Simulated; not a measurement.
System: fcc Ni. Method: PBEsol (PAW).

Numerical settings: plane-wave cutoff 520 eV, 32×32×32 k mesh, Fermi–Dirac smearing 0.034 eV (set by the program), spin-polarised with parallel moments, scalar-relativistic PAW data made under PBE.

Computed at the level's own relaxed cell.

Elastic tensor (GPa, Voigt notation, ions relaxed):

```
  326.5   183.7   183.7     0.0     0.0     0.0
  183.7   326.5   183.7     0.0     0.0     0.0
  183.7   183.7   326.5     0.0     0.0     0.0
    0.0     0.0     0.0   154.2     0.0     0.0
    0.0     0.0     0.0     0.0   154.2     0.0
    0.0     0.0     0.0     0.0     0.0   154.2
```

Worked from these constants: the tetragonal shear constant is C′ = (C11 − C12)/2 = 71.4 GPa against C44 = 154.2 GPa, so the tetragonal shear is the softer. The Zener ratio C44/C′ is 2.16 (1 for an isotropic solid), and the Cauchy pressure C12 − C44 is 29.5 GPa. With C11 + 2C12 = 693.9 GPa all three Born conditions hold; they don't test modes at the zone boundary.

Measured, for comparison: elastic constant C11 261 GPa, elastic constant C12 151 GPa, elastic constant C44 132 GPa (0 K, low-temperature values given for 0 K; zero-point effects included; as tabulated in Li et al. (2021), arXiv:2102.01972). Computed (rounded) less measured: elastic constant C11 +25 %, elastic constant C12 +22 %, elastic constant C44 +17 %.

The computed numbers hold no vibrational or temperature effects.
